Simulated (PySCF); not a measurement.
# PN (phosphorus nitride): TPSS/aug-cc-pVTZ

Aim: the vertical singlet–triplet gap of PN (phosphorus nitride) at TPSS/aug-cc-pVTZ, from 2 runs. The job is set up through a Python script.

The results are computed with PySCF 2.14.0.

4 further runs of the same task are left out: 4 set aside as unsound or not needed. Runs told in other sessions of the task aren't counted.

**The experiment to reproduce.**

NIST CCCBDB quotes, for the gas: dipole moment 2.75 D.

The runs below are set against these values where they give the same quantity.

## Step 1: Starting point

The species is PN (2 atoms), meant as a singlet with charge 0. As SMILES, `N#P`. The bond length is the measured one.

Bond lengths: N1–P2 1.491 Å.

## Step 2: The energy at TPSS/aug-cc-pVTZ

run.py reads:

```python
from pyscf import gto, dft

mol = gto.M(
    atom='''
N        0.000000       0.000000       0.000000
P        0.000000       0.000000       1.490866
''',
    basis='aug-cc-pvtz',
    max_memory=1860,
    verbose=4,
    charge=0,
)

mf = dft.RKS(mol)
mf.xc = 'tpss'
mf.grids.level = 5
mf.conv_tol = 1e-10
mf.kernel()
if not mf.converged:
    mf = mf.newton().run(mf.mo_coeff, mf.mo_occ)

energy = mf.e_tot
print('Final energy', energy)
```

The run is started by

```bash
$ OMP_NUM_THREADS=1 python run.py
```

Standard output:

```text
PySCF version 2.14.0

[INPUT] num. atoms = 2
[INPUT] num. electrons = 22
[INPUT] charge = 0
[INPUT] spin (= nelec alpha-beta = 2S) = 0
[INPUT] symmetry False subgroup None
[INPUT] Mole.unit = angstrom
[INPUT] Symbol           X                Y                Z      unit          X                Y                Z       unit  Magmom
[INPUT]  1 N      0.000000000000   0.000000000000   0.000000000000 AA    0.000000000000   0.000000000000   0.000000000000 Bohr   0.0
[INPUT]  2 P      0.000000000000   0.000000000000   1.490866000000 AA    0.000000000000   0.000000000000   2.817328428426 Bohr   0.0

nuclear repulsion = 37.2693502612576
number of shells = 26
number of NR pGTOs = 133
number of NR cGTOs = 96
basis = aug-cc-pvtz
ecp = {}

[... 56 lines left out ...]
converged SCF energy = -396.130822082394
Final energy -396.1308220823939
```

It took 13 s on 1 thread of Arm Neoverse V2, shared host; peak memory 0.5 GiB.

## Step 3: The triplet at the same level

calc.py reads:

```python
from pyscf import gto, dft

mol = gto.M(
    atom='''
N    0.000000   0.000000   0.000000
P    0.000000   0.000000   1.490866
''',
    spin=2,
    max_memory=1860,
    basis='aug-cc-pvtz',
    verbose=4,
    charge=0,
)

mf = dft.UKS(mol, xc='tpss')
mf.conv_tol = 1e-10
mf.grids.level = 5
mf.kernel()
if not mf.converged:
    mf = mf.newton().run(mf.mo_coeff, mf.mo_occ)

energy = mf.e_tot
print('Final energy', energy)
```

The run is started by

```bash
$ OMP_NUM_THREADS=1 python calc.py
```

Standard output:

```text
PySCF version 2.14.0

[INPUT] num. atoms = 2
[INPUT] num. electrons = 22
[INPUT] charge = 0
[INPUT] spin (= nelec alpha-beta = 2S) = 2
[INPUT] symmetry False subgroup None
[INPUT] Mole.unit = angstrom
[INPUT] Symbol           X                Y                Z      unit          X                Y                Z       unit  Magmom
[INPUT]  1 N      0.000000000000   0.000000000000   0.000000000000 AA    0.000000000000   0.000000000000   0.000000000000 Bohr   0.0
[INPUT]  2 P      0.000000000000   0.000000000000   1.490866000000 AA    0.000000000000   0.000000000000   2.817328428426 Bohr   0.0

nuclear repulsion = 37.2693502612576
number of shells = 26
number of NR pGTOs = 133
number of NR cGTOs = 96
basis = aug-cc-pvtz
ecp = {}

[... 37 lines left out ...]
[... the frontier-level lines of each cycle are left out ...]
[... 11 lines left out ...]
[... 11 lines left out ...]
[... 11 lines left out ...]
[... 11 lines left out ...]
[... 5 lines left out ...]

cycle= 10 E= -395.989661273057  delta_E= -5e-08  |g|= 3.61e-05  |ddm|= 0.000213


cycle= 11 E= -395.989661274237  delta_E= -1.18e-09  |g|= 5.85e-06  |ddm|= 5.25e-05


cycle= 12 E= -395.989661274262  delta_E= -2.51e-11  |g|= 3.18e-06  |ddm|= 7.3e-06


Extra cycle  E= -395.989661274178  delta_E= 8.44e-11  |g|= 1.3e-05  |ddm|= 8.09e-06
converged SCF energy = -395.989661274178  <S^2> = 2.0126896  2S+1 = 3.0084478
Final energy -395.9896612741779
```

Wall time 28 s (1 thread of Arm Neoverse V2, shared host); peak memory 0.51 GiB.

## Step 4: Summary of results

At TPSS/aug-cc-pVTZ:

| quantity | value |
| --- | --- |
| singlet: total energy | -396.13082 Eh |
| singlet: dipole moment | 2.63 D |
| singlet: HOMO energy | -7.92 eV |
| singlet: LUMO energy | -3.30 eV |
| singlet: HOMO–LUMO gap | 4.62 eV |
| triplet: total energy | -395.98966 Eh |
| triplet: dipole moment | 1.14 D |
| triplet: HOMO energy (highest over α and β) | -4.20 eV |
| triplet: ⟨S²⟩ | 2.013 |
| vertical energy of the triplet above the singlet | 3.841 eV |

In words: At this shape the triplet lies 3.84 eV (371 kJ/mol) above the singlet. At TPSS/aug-cc-pVTZ: Experiment gives 2.75 D for the dipole moment (NIST CCCBDB), so the computed value is 0.12 D (4 %) too low.
